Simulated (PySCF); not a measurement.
# 1-chloro-1-propene(Z): NMR shifts and electronic excitations at several levels of theory

Aim: compute the NMR shifts and electronic excitations of 1-chloro-1-propene(Z) (`C/C=C\Cl`) at several levels, and see how far they spread and what each costs.

The runs use PySCF 2.14.0, with density-fitted response routines of our own; the level of theory stands in each step. All values are computed, except where a source is named. Atoms are numbered from 0 throughout.

**Experimental background.**

From NIST CCCBDB Release 22 (SRD 101), experimental dipoles, for the gas: dipole moment 1.67 D.

How close the calculation comes is told below.

## 1. The molecule as given

9 atoms, charge 0, multiplicity 1; geometry from: GFN2-xTB. The atoms were then displaced at random by about 0.01 Å, so the start is not that level's minimum.

Bonds of the start (Å): C0–C1 1.46, C1–C2 1.31, C2–Cl3 1.73, C0–H4 1.10, C0–H5 1.08, C0–H6 1.10, C1–H7 1.08, C2–H8 1.09.

## 2. Relaxing the molecule at PBE0-D3(BJ)/def2-TZVP

The job: settings as JSON, then the geometry in Å.

```
{"job": {"xc": "PBE0", "basis": "def2-TZVP", "d3": "d3bj", "grid": 2, "shake": 0.01, "kind": "geom"}, "charge": 0, "multiplicity": 1}
C     -1.123860    -0.085490     0.041250
C      0.255590    -0.506780    -0.180200
C      1.326950     0.227680    -0.007360
Cl     1.352790     1.873810     0.529310
H     -1.182700     0.963760     0.368070
H     -1.629300    -0.692730     0.775530
H     -1.698530    -0.148990    -0.890970
H      0.412470    -1.516010    -0.519160
H      2.344400    -0.132400    -0.150190
```

Command:

```console
$ OMP_NUM_THREADS=1 python probes_run.py task.json out
```

The driver reads the jobs from task.json and runs them one after another.

Output:

```text
step   0  E = -577.27023726  max force = 0.025632
step   1  E = -577.27169033  max force = 0.004202
step   2  E = -577.27166864  max force = 0.002145
step   3  E = -577.27172458  max force = 0.001314
step   4  E = -577.27173398  max force = 0.000778
step   5  E = -577.27173366  max force = 0.000446
optimisation converged
```

Wall time 46 s (1 thread of Arm Neoverse V1, shared host); peak memory 0.71 GiB.

Relaxation path:

```csv
step,energy from step 0 (eV),largest force component (eV/Å)
0,0.0000,1.3181
1,-0.0395,0.2161
2,-0.0389,0.1103
3,-0.0405,0.0676
4,-0.0407,0.0400
5,-0.0407,0.0229
```

Close pairs (by a distance rule), those that changed most:

```
  bond  before (Å)  after (Å)  change (Å)
 C0–C1       1.459      1.485      +0.026
 C0–H5       1.079      1.094      +0.015
 C1–C2       1.310      1.324      +0.014
 C0–H4       1.101      1.089      -0.011
 C1–H7       1.076      1.087      +0.011
 C2–H8       1.089      1.081      -0.007
C2–Cl3       1.732      1.726      -0.006
 C0–H6       1.097      1.094      -0.003
```

The final coordinates are the input of the step that follows.

```csv
at the end point,value
point group (found at 0.08 Å tolerance),Cs
"rotational constants (GHz, main isotopes)","14.493, 3.642, 2.963"
dipole moment (D),1.61
```

## 3. Shielding tensors: PBE0/pcSseg-2

The job: settings as JSON, then the geometry in Å.

```
{"job": {"kind": "nmr", "xc": "PBE0", "basis": "pcSseg-2"}, "charge": 0, "multiplicity": 1}
C     -1.283577    -0.268413    -0.079531
C      0.118551    -0.699638    -0.310912
C      1.213023     0.029688    -0.156458
Cl     1.214432     1.676122     0.359928
H     -1.335667     0.762007     0.270042
H     -1.766386    -0.912246     0.661401
H     -1.868805    -0.352035    -1.000208
H      0.280539    -1.721678    -0.644558
H      2.207203    -0.351151    -0.345272
```

With the program's defaults for keys left out, this is: GIAO PBE0/pcSseg-2 NMR shielding, non-relativistic, gas phase.

Output:

```text
coarse grid: 7984 points
cycle   1  E = -577.2464789515  dE =  3.404e-01  |g| = 3.108e-01  |ddm| = 1.983e+00
cycle   2  E = -577.2410716076  dE =  5.407e-03  |g| = 3.429e-01  |ddm| = 5.252e-01
cycle   3  E = -577.2689973253  dE = -2.793e-02  |g| = 8.507e-02  |ddm| = 3.069e-01
cycle   4  E = -577.2707148734  dE = -1.718e-03  |g| = 2.862e-02  |ddm| = 7.955e-02
cycle   5  E = -577.2708994854  dE = -1.846e-04  |g| = 5.583e-03  |ddm| = 2.079e-02
cycle   6  E = -577.2709058599  dE = -6.375e-06  |g| = 1.893e-03  |ddm| = 6.444e-03
final grid: 72232 points
cycle   7  E = -577.2763580096  dE = -6.405e-05  |g| = 7.434e-03  |ddm| = 3.485e-02
cycle   8  E = -577.2763520872  dE =  5.922e-06  |g| = 8.549e-03  |ddm| = 1.123e-02
cycle   9  E = -577.2763707451  dE = -1.866e-05  |g| = 1.078e-03  |ddm| = 6.973e-03
cycle  10  E = -577.2763709413  dE = -1.962e-07  |g| = 2.795e-04  |ddm| = 1.172e-03
cycle  11  E = -577.2763709573  dE = -1.602e-08  |g| = 1.031e-04  |ddm| = 2.818e-04
cycle  12  E = -577.2763709597  dE = -2.363e-09  |g| = 3.705e-05  |ddm| = 9.815e-05
cycle  13  E = -577.2763709600  dE = -3.475e-10  |g| = 5.251e-06  |ddm| = 2.842e-05
converged SCF energy = -577.2763709600

GIAO shielding tensors (ppm)
atom      isotropic    diamagn.    paramagn.     s11        s22        s33       span
  0 C      171.099     239.935     -68.836    154.166    175.911    183.221     29.055
  1 C       47.412     253.001    -205.590    -73.119     59.818    155.537    228.656
  2 C       51.923     250.065    -198.142    -49.175     86.753    118.191    167.366
  3 Cl     765.605    1147.877    -382.272    523.699    830.095    943.021    419.322
  4 H       28.884      29.899      -1.015     23.967     30.392     32.292      8.325
  5 H       29.967      28.736       1.231     26.057     27.189     36.656     10.598
  6 H       29.963      28.565       1.398     26.071     27.152     36.667     10.596
  7 H       25.469      30.623      -5.154     23.514     24.724     28.168      4.654
  8 H       25.213      29.244      -4.031     20.621     26.665     28.353      7.732
```

It took 20 s on 1 thread of Arm Neoverse V1, shared host; peak memory 1.1 GiB.

The references, computed at this level on geometries of the same kind, shield at (ppm): 1H TMS 31.52, 13C TMS 186.0, 35Cl HCl 946. Their shielding less the atom's gives the shift. The references are single molecules in the gas phase. Atoms listed in one row are averaged.

```csv
atoms,environment,σ (ppm),δ (ppm)
C1,alkene CH,47.4,138.6
C2,alkene CH,51.9,134.1
C0,allylic methyl carbon,171.1,14.9
H8,hydrogen on an alkene CH,25.21,6.31
H7,hydrogen on an alkene CH,25.47,6.05
"H4, H5, H6",hydrogen on an allylic methyl carbon,29.60,1.92
Cl3,chlorine bonded to C,766,180
```

The run also stored atomic charges by several schemes (e):

| atoms | Mulliken | IAO | Hirshfeld | ESP fit |
| --- | --- | --- | --- | --- |
| C0 | 0.03 | -0.44 | -0.13 | -0.24 |
| C1 | -0.15 | -0.15 | -0.05 | 0.08 |
| C2 | 0.00 | -0.19 | -0.05 | -0.35 |
| Cl3 | -0.14 | -0.04 | -0.03 | -0.05 |

Mayer bond orders: C0–C1 1.01, C1–C2 1.87, C2–Cl3 1.01.

The fields below are evaluated on a grid from the run's orbitals.

Frontier orbitals at PBE0/pcSseg-2, with the share of their density that lies nearest to each atom:

```
orbital  energy (eV)                                                  lies on
   HOMO        -7.19                         C1, C2 about 27 % each; Cl3 29 %
   LUMO         0.08  C1, C2 about 31 % each; H7, H8 about 10 % each; Cl3 8 %
```

ELF in a plane through or near 7 of the atoms.

Ten even steps from '0' (0.00) to '9' (1.00):
```
0000000000000000000000000000
0000000000000000000000000000
0000000011110000000000000000
0000012344554100000000000000
0000246777887300132000000000
0000478822698302898400000000
0001579845286218999600000000
0000367832573049998400000000
0000002468851037986310000000
0000001353145467244521000000
0000279993375369436631000000
0000699998463336444421000000
0000489994138986101100000000
0000047730049998200000000000
0000000000169999300000000000
0000000000049998200000000000
0000000000003542000000000000
0000000000000000000000000000
0000000000000000000000000000
0000000000000000000000000000
```
The map spans 9.7 Å across and 8.5 Å up, centred on the molecule. Atoms in the plane (x, y in Å): C0 (1.1, 0.2), C1 (-0.2, -0.6), C2 (-1.4, 0.0), Cl3 (-1.7, 1.7), H4 (1.0, 1.2), H7 (-0.1, -1.6), H8 (-2.3, -0.6).

On the surface of density 0.002 e/bohr³ the electrostatic potential runs, from the 1st to the 99th percentile, from -0.58 V near Cl3 to 1.13 V near H8.

## 4. Ultraviolet spectrum: PBE0/aug-cc-pVTZ

Settings changed since step 3:

```diff
@@ -1,2 +1,2 @@
-{"job": {"kind": "nmr", "xc": "PBE0", "basis": "pcSseg-2"}, "charge": 0, "multiplicity": 1}
+{"job": {"kind": "uv", "xc": "PBE0", "basis": "aug-cc-pVTZ", "ip": false, "dynamic": true}, "charge": 0, "multiplicity": 1}
 C     -1.283577    -0.268413    -0.079531
```

Method: TDDFT PBE0/aug-cc-pVTZ, vertical, gas phase, core orbitals frozen in the response.

Output:

```text
coarse grid: 7984 points
cycle   1  E = -577.2453796472  dE =  3.502e-01  |g| = 3.036e-01  |ddm| = 6.176e+00
cycle   2  E = -577.2395994777  dE =  5.780e-03  |g| = 3.441e-01  |ddm| = 1.159e+00
cycle   3  E = -577.2677824173  dE = -2.818e-02  |g| = 8.127e-02  |ddm| = 6.087e-01
cycle   4  E = -577.2693537591  dE = -1.571e-03  |g| = 2.727e-02  |ddm| = 1.519e-01
cycle   5  E = -577.2695248376  dE = -1.711e-04  |g| = 5.801e-03  |ddm| = 4.458e-02
cycle   6  E = -577.2695326061  dE = -7.769e-06  |g| = 1.545e-03  |ddm| = 9.999e-03
final grid: 72232 points
cycle   7  E = -577.2725260456  dE = -5.434e-05  |g| = 6.998e-03  |ddm| = 4.297e-01
cycle   8  E = -577.2725201868  dE =  5.859e-06  |g| = 8.355e-03  |ddm| = 2.882e-02
cycle   9  E = -577.2725381617  dE = -1.797e-05  |g| = 8.409e-04  |ddm| = 1.450e-02
cycle  10  E = -577.2725383245  dE = -1.627e-07  |g| = 2.131e-04  |ddm| = 1.397e-03
cycle  11  E = -577.2725383331  dE = -8.588e-09  |g| = 9.233e-05  |ddm| = 4.594e-04
cycle  12  E = -577.2725383350  dE = -1.935e-09  |g| = 3.302e-05  |ddm| = 1.720e-04
cycle  13  E = -577.2725383353  dE = -2.653e-10  |g| = 4.765e-06  |ddm| = 5.273e-05
converged SCF energy = -577.2725383353

Static polarisability (au): isotropic 53.441, principal 39.802 50.678 69.845

Singlet excitations
state   eV       nm        f      main configurations
  1   6.0629    204.5   0.00024   H->L 0.96
  2   6.4374    192.6   0.00995   H->L+2 0.75, H->L+5 0.17
  3   6.7527    183.6   0.32377   H->L+1 0.94
  4   6.8578    180.8   0.00021   H->L+3 0.55, H->L+5 0.22, H->L+2 0.15
  5   6.8815    180.2   0.00677   H->L+5 0.41, H->L+3 0.40
  6   7.0516    175.8   0.01663   H->L+4 0.97
  7   7.2768    170.4   0.00013   H-1->L+1 0.99
  8   7.6350    162.4   0.00234   H->L+6 0.64, H->L+7 0.20, H->L+5 0.13
  9   7.7834    159.3   0.00002   H->L+7 0.69, H->L+6 0.27
 10   7.7925    159.1   0.02944   H-1->L 0.80, H-1->L+3 0.09

Triplet excitations (Tamm-Dancoff, eV): 4.2031 5.9271 6.1333 6.6998
```

Wall time 39 s (1 thread of Arm Neoverse V1, shared host); peak memory 1 GiB.

Frontier orbitals and where they lie:

| orbital | eV | atoms |
| --- | --- | --- |
| HOMO−3 | -10.32 | C1 25 %, C0 22 %, Cl3 14 % |
| HOMO−2 | -10.19 | Cl3 54 %, C2 25 %, C1 7 % |
| HOMO−1 | -8.82 | Cl3 72 %, C2 18 % |
| HOMO | -7.19 | Cl3 28 %, C2 28 %, C1 26 % |
| LUMO | -0.09 | H7 23 %, H5 18 %, H6 18 % |
| LUMO+1 | 0.05 | C2 32 %, C1 30 %, Cl3 12 % |
| LUMO+2 | 0.32 | H8 22 %, C2 15 %, H4 14 % |

With each of the 10 states as a Gaussian band of 0.4 eV half-width at 1/e, the curve within the window shown has maxima at 183 nm (ε 14,000), 160 nm (ε 1,300) L/(mol cm). Beyond the last state computed it falls off for lack of states. The curve at chosen wavelengths:

(nm, ε (L/mol/cm)): (153, 706), (156, 1108), (159, 1316), (162, 1310), (165, 1394), (168, 2083), (171, 3831), (173, 5636), (176, 8938), (179, 12036), (182, 13803), (185, 13633), (188, 11748), (191, 8952), (194, 6110), (197, 3784), (200, 2154), (203, 1142), (206, 570), (208, 350), (211, 163), (214, 74), (217, 33), (220, 15), (223, 7), (226, 3)

Leading natural transition orbitals of singlet state 3: the hole lies on Cl3 45 %; C1 23 %; C2 17 %; the particle on C1, C2 about 27 % each; H8 13 %; Cl3 10 %.

Leading natural transition orbitals of singlet state 1: the hole lies on C1, C2 about 28 % each; Cl3 27 %; the particle on H7 24 %; H8 18 %; H5, H6 about 14 % each.

Further results of this job:

```
           property  computed  measured
  dipole moment (D)      1.66      1.67
polarisability (Å³)      7.92         –
 HOMO–LUMO gap (eV)      7.10         –
      −ε(HOMO) (eV)      7.19         –
C6 with itself (au)      1136         –
```

Measured: gas; NIST CCCBDB Release 22 (SRD 101), experimental dipoles.

## 5. Ultraviolet spectrum: CAM-B3LYP/aug-cc-pVTZ

Settings changed since step 4:

```diff
@@ -1,2 +1,2 @@
-{"job": {"kind": "uv", "xc": "PBE0", "basis": "aug-cc-pVTZ", "ip": false, "dynamic": true}, "charge": 0, "multiplicity": 1}
+{"job": {"kind": "uv", "xc": "CAM-B3LYP", "basis": "aug-cc-pVTZ", "ip": false, "dynamic": false}, "charge": 0, "multiplicity": 1}
 C     -1.283577    -0.268413    -0.079531
```

Method: TDDFT CAM-B3LYP/aug-cc-pVTZ, vertical, gas phase, core orbitals frozen in the response.

Output:

```text
coarse grid: 7984 points
cycle   1  E = -577.4870701328  dE =  4.254e-01  |g| = 2.790e-01  |ddm| = 6.248e+00
cycle   2  E = -577.4937202786  dE = -6.650e-03  |g| = 2.581e-01  |ddm| = 9.691e-01
cycle   3  E = -577.5082475141  dE = -1.453e-02  |g| = 5.486e-02  |ddm| = 4.311e-01
cycle   4  E = -577.5089384883  dE = -6.910e-04  |g| = 2.015e-02  |ddm| = 1.146e-01
cycle   5  E = -577.5090336776  dE = -9.519e-05  |g| = 3.602e-03  |ddm| = 3.748e-02
cycle   6  E = -577.5090373198  dE = -3.642e-06  |g| = 1.256e-03  |ddm| = 8.966e-03
final grid: 72232 points
cycle   7  E = -577.5140619944  dE = -3.834e-05  |g| = 3.566e-03  |ddm| = 3.145e-01
cycle   8  E = -577.5140625452  dE = -5.508e-07  |g| = 3.093e-03  |ddm| = 2.209e-02
cycle   9  E = -577.5140647184  dE = -2.173e-06  |g| = 2.518e-04  |ddm| = 5.423e-03
cycle  10  E = -577.5140647316  dE = -1.318e-08  |g| = 1.538e-04  |ddm| = 9.656e-04
cycle  11  E = -577.5140647372  dE = -5.610e-09  |g| = 2.604e-05  |ddm| = 3.105e-04
cycle  12  E = -577.5140647374  dE = -1.806e-10  |g| = 1.370e-05  |ddm| = 7.412e-05
converged SCF energy = -577.5140647374

Static polarisability (au): isotropic 53.253, principal 39.921 50.314 69.526

Singlet excitations
state   eV       nm        f      main configurations
  1   6.2052    199.8   0.00079   H->L 0.86
  2   6.5817    188.4   0.00922   H->L+1 0.44, H->L+5 0.17, H->L+6 0.12
  3   6.8381    181.3   0.34835   H->L+4 0.94
  4   7.0529    175.8   0.00898   H->L+2 0.62
  5   7.1044    174.5   0.00045   H->L+1 0.39, H->L+2 0.21, H->L+6 0.08
  6   7.2584    170.8   0.01946   H->L+3 0.85, H->L+8 0.09
  7   7.5955    163.2   0.00023   H-1->L+4 0.93
  8   7.8717    157.5   0.00418   H->L+5 0.45, H->L+7 0.40
  9   7.9281    156.4   0.03029   H-1->L 0.28, H-1->L+2 0.20, H-1->L+5 0.18
 10   7.9958    155.1   0.00004   H->L+6 0.59, H->L+7 0.19, H->L+5 0.08

Triplet excitations (Tamm-Dancoff, eV): 4.2439 6.0875 6.2616 6.9307
```

Wall time 36 s (1 thread of Arm Neoverse V1, shared host); peak memory 1.1 GiB.

Key values: HOMO -8.50 eV, LUMO 0.23 eV; lowest singlet 6.21 eV.

## 6. Ultraviolet spectrum: wB97X-D/aug-cc-pVTZ

Settings changed since step 5:

```diff
@@ -1,2 +1,2 @@
-{"job": {"kind": "uv", "xc": "CAM-B3LYP", "basis": "aug-cc-pVTZ", "ip": false, "dynamic": false}, "charge": 0, "multiplicity": 1}
+{"job": {"kind": "uv", "xc": "wB97X-D", "basis": "aug-cc-pVTZ", "ip": true, "dynamic": false}, "charge": 0, "multiplicity": 1}
 C     -1.283577    -0.268413    -0.079531
```

Method: TDDFT wB97X-D/aug-cc-pVTZ, vertical, gas phase, core orbitals frozen in the response.

Output:

```text
coarse grid: 7984 points
cycle   1  E = -577.4963138688  dE =  4.514e-01  |g| = 2.710e-01  |ddm| = 6.450e+00
cycle   2  E = -577.5064249749  dE = -1.011e-02  |g| = 2.274e-01  |ddm| = 1.524e+00
cycle   3  E = -577.5177144001  dE = -1.129e-02  |g| = 4.547e-02  |ddm| = 3.961e-01
cycle   4  E = -577.5182459647  dE = -5.316e-04  |g| = 1.584e-02  |ddm| = 1.331e-01
cycle   5  E = -577.5183112599  dE = -6.530e-05  |g| = 3.357e-03  |ddm| = 4.525e-02
cycle   6  E = -577.5183155462  dE = -4.286e-06  |g| = 1.359e-03  |ddm| = 1.446e-02
final grid: 72232 points
cycle   7  E = -577.5268024025  dE = -1.423e-04  |g| = 4.254e-03  |ddm| = 4.120e-01
cycle   8  E = -577.5268046274  dE = -2.225e-06  |g| = 2.836e-03  |ddm| = 3.212e-02
cycle   9  E = -577.5268063268  dE = -1.699e-06  |g| = 4.923e-04  |ddm| = 5.918e-03
cycle  10  E = -577.5268063857  dE = -5.886e-08  |g| = 2.087e-04  |ddm| = 2.307e-03
cycle  11  E = -577.5268063962  dE = -1.051e-08  |g| = 3.956e-05  |ddm| = 5.139e-04
cycle  12  E = -577.5268063967  dE = -4.834e-10  |g| = 2.000e-05  |ddm| = 1.976e-04
converged SCF energy = -577.5268063967

Static polarisability (au): isotropic 53.269, principal 40.092 50.332 69.382

Singlet excitations
state   eV       nm        f      main configurations
  1   6.3831    194.2   0.00125   H->L 0.77
  2   6.7211    184.5   0.00784   H->L+1 0.28, H->L+6 0.22, H->L+4 0.10
  3   6.8674    180.5   0.35050   H->L+5 0.95
  4   7.1852    172.6   0.01058   H->L+2 0.58, H->L+9 0.10
  5   7.2574    170.8   0.00005   H->L+1 0.47, H->L+2 0.17, H->L+6 0.08
  6   7.3579    168.5   0.01863   H->L+3 0.79, H->L+8 0.14
  7   7.5739    163.7   0.00022   H-1->L+5 0.95
  8   7.9967    155.0   0.00339   H->L+4 0.64, H->L+7 0.20
  9   8.0449    154.1   0.02965   H-1->L+6 0.28, H-1->L+2 0.19, H-1->L 0.16
 10   8.1324    152.5   0.00030   H->L+6 0.42, H->L+7 0.26, H->L+4 0.10

Triplet excitations (Tamm-Dancoff, eV): 4.3533 6.2633 6.4136 7.0697
Vertical ionisation energy (delta-SCF) = 9.3948 eV
```

Run time: 62 s. Hardware: 1 thread of Arm Neoverse V1, shared host; peak memory 1.3 GiB.

This run: HOMO -9.01 eV, LUMO 0.84 eV; lowest singlet 6.38 eV.

## 7. Comparing the runs: electronic excitations

Excitations and ground-state properties, with basis size and wall time:

```
                  run  lowest singlet (eV)  brightest (eV)      f  gap (eV)  α (Å³)  μ (D)  functions  time
     PBE0/aug-cc-pVTZ                 6.06            6.75  0.324      7.10    7.92   1.66        303  39 s
CAM-B3LYP/aug-cc-pVTZ                 6.21            6.84  0.348      8.73    7.89   1.69        303  36 s
  wB97X-D/aug-cc-pVTZ                 6.38            6.87  0.350      9.84    7.89   1.69        303  62 s
```

Measured dipole: 1.67 D (gas; NIST CCCBDB Release 22 (SRD 101), experimental dipoles).

## 8. What came out

| quantity | value |
| --- | --- |
| point group | Cs |
| rotational constants (main isotopes) | 14.49, 3.64, 2.96 GHz |
| 13C shifts against TMS (PBE0/pcSseg-2) | 138.6, 134.1, 14.9 ppm |
| 1H shifts against TMS (PBE0/pcSseg-2, means over atoms taken as alike) | 6.31, 6.05, 1.92 ppm |
| 35Cl shifts against HCl (PBE0/pcSseg-2) | 180 ppm |
| surface potential, 1st and 99th percentile | -0.58 V and 1.13 V |
| lowest singlet (PBE0/aug-cc-pVTZ) | 6.06 eV (204 nm), f = 0.000 |
| brightest single state of those computed | state 3, 6.75 eV, f = 0.324 |
| lowest triplet | 4.20 eV |
| range of the lowest singlet | 6.06 to 6.38 eV |

What this shows: Single values in the summary come from the first run of each kind that ended normally (PBE0/pcSseg-2; PBE0/aug-cc-pVTZ), which need not be the best level. The optimisation took 5 steps and gained 0.041 eV; among the close pairs (by a distance rule), C0–C1 changed most, from 1.459 to 1.485 Å. No frequency check was run at this level, so the end point may be a saddle. At PBE0/pcSseg-2: Shielding is most anisotropic at Cl3 (span 419 ppm, paramagnetic term -382 ppm). The first singlet state (HOMO→LUMO 0.96) lies at 6.06 eV and is dark; of the 10 states computed, the strongest absorption comes from state 3 at 6.75 eV. The lowest triplet lies 1.86 eV below the lowest singlet (triplets in Tamm-Dancoff, singlets in full TDDFT). The dipole moment, 1.66 D, compares with 1.67 D measured. The lowest singlet runs from 6.06 eV (PBE0/aug-cc-pVTZ) to 6.38 eV (wB97X-D/aug-cc-pVTZ), while the orbital gap spans 7.10 to 9.84 eV: the excitation energy moves far less from run to run than the orbital gap does. The lowest state need not be the same one in every run. One molecule ranks no method: errors cancel, and vibration and temperature are missing from all runs.
